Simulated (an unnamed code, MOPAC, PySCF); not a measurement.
**Ladder of methods for the band gap of zinc-blende AlN (metastable phase)**

Reference value: 5.34 eV (measured, temperature not stated, not corrected to a static lattice; as tabulated in Deguchi et al. (2016), arXiv:1512.06930).

| level (code) | value (eV) | cell (Å³/atom) |
|---|---|---|
| PM3 semi-empirical Hartree-Fock (MOPAC) | 6.54 | 10.50 |
| LDA (unnamed code) | (withheld) | 10.50 |
| BLYP (unnamed code) | 3.68 (indirect) | 10.50 |
| PBE (unnamed code) | (withheld) | 10.50 |
| PBEsol (unnamed code) | 3.19 (indirect) | 10.50 |
| PBEsol-D3(BJ) (unnamed code) | 3.20 (indirect) | 10.31 |
| rVV10 (unnamed code) | (withheld) | 10.73 |
| r²SCAN (unnamed code) | 3.93 (indirect) | 10.50 |
| HSE06 (unnamed code) | (withheld) | 10.50 |
| Hartree–Fock (unnamed code) | 12.04 (indirect) | 10.50 |
| G0W0@HSE06 (unnamed code) | 5.64 (indirect) | 10.50 |
| G0W0@PBE (PySCF) | 5.05 ± 0.09 | 10.50 |

Task: Some entries are withheld; supply them.

Result: 
- LDA (unnamed code), value (eV): 3.24 (indirect)
- PBE (unnamed code), value (eV): 3.32 (indirect)
- rVV10 (unnamed code), value (eV): 3.46 (indirect)
- HSE06 (unnamed code), value (eV): 4.54 (indirect)

Differences against the reference: PM3 semi-empirical Hartree-Fock (MOPAC) +1.20 eV, LDA -2.10 eV, BLYP -1.66 eV, PBE -2.02 eV, PBEsol -2.15 eV, PBEsol-D3(BJ) -2.14 eV, rVV10 -1.88 eV, r²SCAN -1.41 eV, HSE06 -0.80 eV, Hartree–Fock +6.70 eV, G0W0@HSE06 +0.30 eV, G0W0@PBE -0.29 eV.

Leaving aside PM3 semi-empirical Hartree-Fock (MOPAC) (doubt noted below): Once the reference is moved by up to 0.37 eV (a margin picked here for doubts on the reference and the settings, and for temperature and zero-point motion) and values within 0.03 eV count as equal, the nearest can be G0W0@PBE (-0.29 eV) or G0W0@HSE06 (+0.30 eV). Farthest off among them: Hartree–Fock (+6.70 eV).

Semilocal Kohn–Sham gaps run low as a rule, and all computed gaps are for a static lattice, while measured ones hold electron–phonon shifts unless said otherwise.  A ± on a computed value is a rough bar: the spread of its extrapolation, a floor set from checks against published values, or a statistical error. PM3 semi-empirical Hartree-Fock (MOPAC): the gap is read on the k mesh or supercell of the run alone and can be too large. PM3 semi-empirical Hartree-Fock (MOPAC): the method was fitted mainly to molecules. PM3 semi-empirical Hartree-Fock (MOPAC): gaps of these semi-empirical methods are Hartree–Fock-like level differences, and their formation enthalpies are fitted 298 K values. G0W0@HSE06: GW on a hybrid start was not checked against another program. Values are at the measured cell; PBEsol-D3(BJ) at the level's own relaxed cell; rVV10 at the level's own relaxed cell. Cutoffs and k meshes differ between the levels. The unnamed code's density-functional and Hartree–Fock values are scalar-relativistic unless marked +SOC, with PAW data made under PBE.

Differences are worked out from the printed values.
